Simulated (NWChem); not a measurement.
**PBE0/6-311+G(d,p) run of C2H4O (oxirane)**

Aim: magnetic shielding of C2H4O (oxirane). 

The results are computed with NWChem 7.3.0.

1 further run of the same task is left out (set aside as unsound or not needed).

**What was measured.**

NIST CCCBDB quotes, for the gas: dipole moment 1.89 D.

The runs below are set against these values where they give the same quantity.

## 1. Starting point

C2H4O has 7 atoms, charge 0, and is taken as a singlet. SMILES: `C1CO1`. Geometry: relaxed at PBE0-D4/def2-TZVP.

Bond lengths: C1–C2 1.458 Å, C1–O3 1.416 Å, C2–O3 1.416 Å, C1–H4 1.087 Å, C1–H5 1.087 Å, C2–H6 1.087 Å, C2–H7 1.087 Å. Some angles: C1–C2–O3 59.0°, C2–C1–O3 59.0°, C1–O3–C2 62.0°, C1–C2–H6 119.5°, C1–C2–H7 119.5°, O3–C2–H6 115.3°, O3–C2–H7 115.3°, C2–C1–H4 119.5°, C2–C1–H5 119.5°, O3–C1–H4 115.3°.

## 2. NMR shieldings at PBE0/6-311+G(d,p)

The input, a.nw:

```
start a
memory total 2200 mb
geometry units angstrom noautosym nocenter noautoz
 C    -0.604500   -0.272900   -0.303700
 C     0.650000    0.164200    0.297000
 O    -0.339900    1.100600   -0.086300
 H    -0.619200   -0.584700   -1.344900
 H    -1.378400   -0.703100    0.326900
 H     0.797000    0.054800    1.368500
 H     1.556200    0.173200   -0.303300
end
basis spherical bse
 C library 6-311+G**
 O library 6-311+G**
 H library 6-311+G**
end
dft
 xc pbe0
 grid lebedev 35 6
 convergence energy 1e-08
 maxiter 100
 mulliken
 noprint "final vectors analysis"
end
property
 shielding
end
task dft property
```

Started as:

```
nwchem a.nw > a.out
```

Standard output:

```text
[...]
          Wavefunction type:  closed shell.
          No. of atoms     :     7
          No. of electrons :    24
[...]
          Charge           :     0
          Spin multiplicity:     1
[...]
          AO basis - number of functions:    90
[...]
              XC Information
              --------------
                         PBE0 Method XC Functional
                     Hartree-Fock (Exact) Exchange  0.250
          PerdewBurkeErnzerhof Exchange Functional  0.750
            Perdew 1991 LDA Correlation Functional  1.000 local
           PerdewBurkeErnz. Correlation Functional  1.000 non-local
[...]
 d= 0,ls=0.0,diis     1   -153.6020203950 -2.29D+02  1.17D-02  5.39D-01     1.5
[...]
 d= 0,ls=0.0,diis     8   -153.6561446160  1.49D-09  9.38D-07  3.28D-08     6.8
         Total DFT energy =     -153.656144616047
      One electron energy =     -357.989726838867
           Coulomb energy =      149.389087084722
    Exchange-Corr. energy =      -20.762908443481
 Nuclear repulsion energy =       75.707403581580
[...]
      Total Density - Mulliken Population Analysis
     ---------------------------------------------
    Atom       Charge   Shell Charges
 -----------   ------   -------------------------------------------------------
    1 C    6     6.25   1.10  0.89  0.62  0.75  1.52  0.50  0.68  0.08 -0.00  0.10
    2 C    6     6.25   1.10  0.89  0.62  0.75  1.52  0.50  0.68  0.08 -0.00  0.10
    3 O    8     8.15   1.08  0.91  0.94  1.03  2.02  0.88  1.35 -0.03 -0.04  0.02
    4 H    1     0.84   0.27  0.49  0.05  0.02
    5 H    1     0.84   0.27  0.49  0.05  0.02
    6 H    1     0.84   0.27  0.49  0.05  0.02
    7 H    1     0.84   0.27  0.49  0.05  0.02
[...]
           isotropic =     148.4659
[...]
           isotropic =     148.4591
[...]
           isotropic =      29.4162
[...]
           isotropic =      29.4152
[...]
           isotropic =      29.4144
[...]
           isotropic =      29.4149
[...]
```

Wall time 33 s (1 thread of Intel Xeon Platinum 8488C (Sapphire Rapids), shared host); peak memory 0.11 GiB.

## 3. What came out

At PBE0/6-311+G**:

| quantity | value |
| --- | --- |
| total energy | -153.65614 Eh |
| dipole moment | 2.04 D |
| isotropic shielding of C1 | 148.5 ppm |
| isotropic shielding of O3 | 347.5 ppm |
| isotropic shielding of H4 | 29.4 ppm |

What this shows: Experiment gives 1.89 D for the dipole moment (NIST CCCBDB), so the computed value is 0.15 D (8 %) too high.
